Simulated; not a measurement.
Cubic perovskite SrTiO3 (cubic form, which distorts at low temperature), treated with LDA (PAW).

Numerical settings: plane-wave cutoff 520 eV, 10×10×10 k mesh, Fermi–Dirac smearing 0.01 eV, no spin polarisation, scalar-relativistic PAW data made under PBE.

Equation-of-state points:

| V (Å³/atom) | E − E_lowest (meV/atom) |
|---|---|
| 10.764 | 28.99 |
| 10.993 | 12.41 |
| 11.222 | 2.99 |
| 11.451 | 0.00 |
| 11.680 | 2.78 |
| 11.909 | 10.75 |
| 12.138 | 23.37 |

**Question.** Estimate the bulk modulus and its pressure derivative from these points.

**Answer.** V0 = 11.451 Å³/atom, B0 = 202 GPa, B′ = 4.4 (fit to the energies at full precision).

Measured, for comparison: bulk modulus 172 GPa (room temperature, not corrected to a static lattice, Murnaghan fit, sources range from 165 to 179; as tabulated in Guennou et al. (2010), arXiv:0910.0710); equilibrium volume per atom 11.77 Å³/atom (0 K, cubic phase extrapolated to 0 K; as tabulated in Bilc et al. (2008), arXiv:0805.0753). Computed less measured: bulk modulus +17 % (+13 % to +22 % over the range), equilibrium volume per atom -2.7 %.

Note: the relaxation could not lower the start's symmetry, so the cell can be a saddle point above a distorted one.

The computed numbers hold no vibrational or temperature effects.

It cost about 60 core-seconds (a rough figure) of CPU time.

The program is a first-principles code.
